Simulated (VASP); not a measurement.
## Bulk modulus of hcp metals: measurement against LDA

Computed values from VASP (plane waves, PAW); cells keep the symmetry of their structure type. Static lattice, from a third-order Birch-Murnaghan fit over five volumes at each level.

Here x stands for LDA B0 and y for measured B0.

```
solid  LDA B0 (GPa)  measured B0 (GPa)  cut-off (eV)  basis of the measured value
-----  ------------  -----------------  ------------  ---------------------------
Mg             40.6               38.6           520    0 K, zero-point corrected
Tl             40.9               37.4           520    0 K, zero-point corrected
Y              43.9               41.7           520    0 K, zero-point corrected
Hf            122.7              109.7           520    0 K, zero-point corrected
Ti            125.6              108.3           520    0 K, zero-point corrected
Tc            341.4              303.1           520    0 K, zero-point corrected
Ru            366.6              317.7           520    0 K, zero-point corrected
Re            413.4              368.8           520    0 K, zero-point corrected
Os            453.6                  ?           520    0 K, zero-point corrected
```

The 8 complete rows are fitted with a straight line, y against x. With u = x - 187, the rows have u = -146.40, -146.10, -143.10, -64.30, -61.40, 154.40, 179.60, 226.40. Means: u -0.11250, y 165.66. About the means, the sum of products is 156720 and the sum of squares of u is 178510; the slope is their ratio. Least squares gives y = 165.76 + 0.87791·u. Residuals (row less fit): 1.37, -0.10, 1.57, 0.39, -3.56, 1.79, -5.73, 4.28; standard error 3.45 (degrees of freedom: 6). The slope is 0.878 with a standard error of 0.0082. Before the fit, LDA less measured has mean 21.22, mean absolute 21.22 and median absolute 15.15 GPa over these 8 rows.

Question: Predict the withheld y at x = 453.6 from the fit, and compare with measurement.

Answer: u = 266.60, so y = 165.76 + 0.87791 × 266.60 = 399.81 GPa. The measured value is 424.6 GPa, 24.79 GPa above the prediction (6.4 % of the range of y in the table). The row lies outside the fitted rows, so this is an extrapolation. From the scatter of the fitted rows alone, a prediction at this place has a standard error of 4.26 GPa, so the miss is 5.8 times that.

Plain LDA misses this row by 29.0 GPa. The rows are a random draw of 9 from the 10 solids that have both values on this basis (zero-point corrected by the source), of 13 computed in this series. Not drawn: V to Ni and open 4f shells, rows kept for tests, unfit runs, cells that left their space group, values derived or compiled from fits, values whose temperature is given only as extrapolated, encyclopaedia, home-page and unnamed sources, sources from 2025 on. Measured values as quoted by these papers, many of them computational: Mg K. Lejaeghere et al., Critical reviews in solid state and materials sciences/CRC critical reviews in solid state and materials sciences (2013), arXiv:1204.2733; Tl K. Lejaeghere et al., Critical reviews in solid state and materials sciences/CRC critical reviews in solid state and materials sciences (2013), arXiv:1204.2733; Y Vázquez-Parga, Fernández-Martínez, Viñes, J. Chem. Theory Comput. (2023), doi:10.1021/acs.jctc.3c00612, Supporting …; Hf Vázquez-Parga, Fernández-Martínez, Viñes, J. Chem. Theory Comput. (2023), doi:10.1021/acs.jctc.3c00612, Supporting …; Ti Vázquez-Parga, Fernández-Martínez, Viñes, J. Chem. Theory Comput. (2023), doi:10.1021/acs.jctc.3c00612, Supporting …; Tc Vázquez-Parga, Fernández-Martínez, Viñes, J. Chem. Theory Comput. (2023), doi:10.1021/acs.jctc.3c00612, Supporting …; Ru Vázquez-Parga, Fernández-Martínez, Viñes, J. Chem. Theory Comput. (2023), doi:10.1021/acs.jctc.3c00612, Supporting …; Re Vázquez-Parga, Fernández-Martínez, Viñes, J. Chem. Theory Comput. (2023), doi:10.1021/acs.jctc.3c00612, Supporting …; Os Vázquez-Parga, Fernández-Martínez, Viñes, J. Chem. Theory Comput. (2023), doi:10.1021/acs.jctc.3c00612, Supporting ….
